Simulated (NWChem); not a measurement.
**HF (hydrogen fluoride) at PBE/cc-pVTZ**

Aim: the vertical singlet–triplet gap of HF (hydrogen fluoride) at PBE/cc-pVTZ, from 2 runs. 

Program for the calculation: NWChem 7.3.0.

1 further run of the same task is left out (set aside as unsound or not needed).

**The experiment to reproduce.**

From NIST CCCBDB, for the gas: dipole moment 1.82 D.

The runs below are set against these values where they give the same quantity.

## Step 1: The molecule

HF: 2 atoms, total charge 0, spin state singlet. As SMILES, `F`. The coordinates come from a PBE0-D4/def2-TZVP relaxation.

Bond lengths: F1–H2 0.920 Å.

## Step 2: Energy and forces at PBE/cc-pVTZ

fh.nw reads:

```
start fh
title "FH gradient"
memory total 2200 mb

geometry units angstroms noautosym nocenter noautoz
  F       -0.390000       0.144600      -0.196400
  H        0.390000      -0.144600       0.196400
end

basis spherical bse
  * library cc-pVTZ
end

dft
  xc xpbe96 cpbe96
  grid xfine
  convergence energy 1e-08
  maxiter 100
  mulliken
end

task dft gradient
```

The run is started by

```bash
$ nwchem fh.nw > fh.out
```

What it wrote:

```text
[...]
          Wavefunction type:  closed shell.
          No. of atoms     :     2
          No. of electrons :    10
[...]
          Charge           :     0
          Spin multiplicity:     1
[...]
          AO basis - number of functions:    44
[...]
              XC Information
              --------------
          PerdewBurkeErnzerhof Exchange Functional  1.000
            Perdew 1991 LDA Correlation Functional  1.000 local
           PerdewBurkeErnz. Correlation Functional  1.000 non-local
[...]
 d= 0,ls=0.0,diis     1   -100.3466256230 -1.06D+02  1.09D-02  4.50D-01     0.5
[...]
 d= 0,ls=0.0,diis     7   -100.3837078899 -1.54D-09  1.68D-07  5.08D-10     2.8
         Total DFT energy =     -100.383707889852
      One electron energy =     -150.536019057924
           Coulomb energy =       55.709577659380
    Exchange-Corr. energy =      -10.734219177340
 Nuclear repulsion energy =        5.176952686031
[...]
      Total Density - Mulliken Population Analysis
     ---------------------------------------------
    Atom       Charge   Shell Charges
 -----------   ------   -------------------------------------------------------
    1 F    9     9.31   1.94  0.28  1.03  0.63  1.59  2.33  1.48  0.00  0.01  0.00
    2 H    1     0.69   0.26  0.28  0.03  0.02  0.09  0.01
[...]
  wavefunction    = closed shell
                         DFT ENERGY GRADIENTS
    atom               coordinates                        gradient
                 x          y          z           x          y          z
   1 F      -0.736993   0.273254  -0.371142    0.009640  -0.003574   0.004854
   2 H       0.736993  -0.273254   0.371142   -0.009640   0.003574  -0.004854
[...]
```

Run time: 4.2 s. Hardware: 1 thread of Intel Xeon Platinum 8375C at 2.90GHz (Ice Lake), shared host; peak memory 0.11 GiB.

## Step 3: The triplet: a single-point energy at UPBE/cc-pVTZ

test.nw reads:

```
start test
title "FH energy"
memory 2200 mb
charge 0
geometry units angstroms noautosym nocenter noautoz
F    -0.390000    0.144600   -0.196400
H     0.390000   -0.144600    0.196400
end
basis spherical bse
* library cc-pVTZ
end
dft
xc xpbe96 cpbe96
mult 3
grid xfine
convergence energy 1e-08
iterations 100
mulliken
end
task dft
```

The run is started by

```bash
$ nwchem test.nw > test.out
```

What it wrote:

```text
[...]
          Wavefunction type:  spin polarized.
          No. of atoms     :     2
          No. of electrons :    10
[...]
          Charge           :     0
          Spin multiplicity:     3
[...]
          AO basis - number of functions:    44
[...]
              XC Information
              --------------
          PerdewBurkeErnzerhof Exchange Functional  1.000
            Perdew 1991 LDA Correlation Functional  1.000 local
           PerdewBurkeErnz. Correlation Functional  1.000 non-local
[...]
 d= 0,ls=0.0,diis     1    -99.9637021867 -1.05D+02  1.95D-02  2.43D-01     0.6
[...]
 d= 0,ls=0.0,diis     7   -100.0086641375 -9.42D-10  3.35D-07  2.34D-10     3.5
[...]
         Total DFT energy =     -100.008664137546
      One electron energy =     -148.033162141333
           Coulomb energy =       53.429582454665
    Exchange-Corr. energy =      -10.582037136909
 Nuclear repulsion energy =        5.176952686031
[...]
      Total Density - Mulliken Population Analysis
     ---------------------------------------------
    Atom       Charge   Shell Charges
 -----------   ------   -------------------------------------------------------
    1 F    9     8.46   1.94  0.31  1.11  0.47  1.53  2.18  0.92  0.00  0.00  0.00
    2 H    1     1.54   0.24  0.39  0.86  0.03  0.02  0.01
[...]
      <S2> =      2.0011 (Exact =     2.0000)
[...]
```

Run time: 4.2 s. Hardware: 1 thread of Intel Xeon Platinum 8375C at 2.90GHz (Ice Lake), shared host; peak memory 0.11 GiB.

## Step 4: Summary of results

At PBE/cc-pVTZ:

| quantity | value |
| --- | --- |
| singlet: total energy | -100.38371 Eh |
| singlet: dipole moment | 1.78 D |
| singlet: HOMO energy | -9.11 eV |
| singlet: LUMO energy | 0.19 eV |
| singlet: HOMO–LUMO gap | 9.30 eV |
| singlet: largest force on an atom | 0.585 eV/Å |
| triplet: total energy | -100.00866 Eh |
| triplet: dipole moment | 2.35 D |
| triplet: HOMO energy (highest over α and β) | -1.99 eV |
| triplet: ⟨S²⟩ | 2.001 |
| vertical energy of the triplet above the singlet | 10.205 eV |

In words: At this shape the triplet lies 10.21 eV (235 kcal/mol) above the singlet. The largest force (singlet) is 0.58 eV/Å: the shape isn't a stationary point for this species at this level. At PBE/cc-pVTZ: Experiment gives 1.82 D for the dipole moment (NIST CCCBDB), so the computed value is 0.04 D (2.4 %) too low.
